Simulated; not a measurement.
Ge:
```xyz
2
Lattice="0.0000 2.8805 2.8805 2.8805 0.0000 2.8805 2.8805 2.8805 0.0000" Properties=species:S:1:pos:R:3 pbc="T T T"
Ge     2.8805     2.8805     2.8805
Ge     4.3207     4.3207     4.3207
```

Relaxed with PBE. Special points in fractions of this cell's reciprocal vectors: Γ (0.000, 0.000, 0.000); X (0.500, 0.000, 0.500); U (0.625, 0.250, 0.625); K (0.375, 0.375, 0.750); L (0.500, 0.500, 0.500); W (0.500, 0.250, 0.750).

List the band energies nearest the Fermi level at these points for PBE in a plane-wave PAW code.

In eV from the Fermi level; about four levels below and three above (degenerate sets whole), none deeper than 8.9 eV; points with the same levels are listed once.

```
k                    below                above
-  -----------------------  -------------------
Γ                    -0.45       0.01 0.01 0.01
X  -8.68 -8.68 -2.88 -2.88  0.82 0.82 9.07 9.07
U        -8.11 -4.05 -2.46       1.20 3.98 6.89
L        -7.35 -1.31 -1.31       0.03 3.72 3.72
W  -8.60 -8.60 -3.64 -3.64  4.11 4.11 4.69 4.69
```

Space group Fd-3m (diamond). The cell was relaxed with PBE under the symmetry of its start. The measured gap is 0.79 eV (static lattice; measured zero-point renormalisation of 52 meV added back; as given in Anna Miglio, Véronique Brousseau-Couture, Emile Godbout et al., npj Computational Materials (2020), arXiv:2011.12765), which this level misses. The Fermi level of a semimetal is unsure by some 0.05 eV on such meshes. Spin–orbit coupling is left out wherever it is not named.

Potentials: the later of the program's two PAW sets.
